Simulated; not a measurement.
# BS+ (triplet): trial inputs and their diagnosis at distance B1–S2 = 1.703 Å

2 inputs are run for BS+ (triplet) as typed; the log has to tell whether the result can be used and what must change.

Program: an electronic-structure code, Gaussian basis. Level of theory: the settings change from run to run. These are calculated values, not measurements.

16 further runs of the same task are left out: 13 that didn't finish, 3 set aside as unsound or not needed.

**1. The system**

The geometry derives from a PBE0/def2-TZVP stationary point (not a proven minimum). One bond is set to the value named and the two fragments are kept rigid.

2 atoms, charge 1, spin multiplicity 3.

Atoms are counted from 1 here; the program's logs count them from 0.

Bond lengths: B1–S2 1.703 Å.

**2. Try 1**

in.yaml

```yaml
crystal:
  periodic: [false, false, false]
  atoms:
    - {symbol: B, position_ang: [0.000000, 0.000000, 0.000000]}
    - {symbol: S, position_ang: [0.000000, 0.000000, 1.703300]}
basis:
  gaussian: {orbitals: 6-31G}
total_charge: 1
magnetization: {spin_polarized: false, initial_magnetization: 2}
correlation: {method: ccsd_t, frozen_orbitals: {B: 9}}
```

Run with:

```bash
$ dft run in.yaml --threads 1 --pin off --events-out ev --progress --plain --max-ram 2393MiB
```

What it wrote:

```text
Functional definition: HF
  name "HF"
  cite "Fock, Z. Phys. 61, 126 (1930) doi:10.1007/BF01340294"
  parent pbe
  exchange = exact_x
  correlation = 0
Error: "frozen_orbitals" has no count for S
```

It took 0.06 s on 1 thread of Intel Xeon Platinum 8259CL at 2.50GHz, shared host.

What is wrong: The run was refused. The frozen-orbital counts are incomplete or too large. To mend it, leave frozen_orbitals out, or give each element a count that its core has.

**3. Try 2**

in.yaml

```yaml
crystal:
  periodic: [false, false, false]
  atoms:
    - {symbol: B, position_ang: [0.000000, 0.000000, 0.000000]}
    - {symbol: S, position_ang: [0.000000, 0.000000, 1.703300]}
basis:
  gaussian: {orbitals: STO-3G}
total_charge: 1
correlation: {active_space: {window: {electrons: 4, orbitals: 4}}}
scf: {lower_state_search: light}
magnetization: {spin_polarized: true, initial_magnetization: 2}
```

Same command.

What it wrote:

```text
Error: invalid value for `correlation.active_space`: it starts from restricted Hartree–Fock orbitals; set hamiltonian.xc: hf without magnetization.spin_polarized
```

It took 0.03 s on 1 thread of Intel Xeon Platinum 8259CL at 2.50GHz, shared host.

What is wrong: The run was refused. An active space is asked on unrestricted orbitals. To mend it, drop spin_polarized: true.

**4. Summary**

```
try                  level    ended                                                  cause    time
  1  CCSD(T) on ROHF/6-31G  refused  the frozen-orbital counts are incomplete or too large  0.06 s
  2     CASSCF(4,4)/STO-3G  refused      an active space is asked on unrestricted orbitals  0.03 s
```

2 refused.
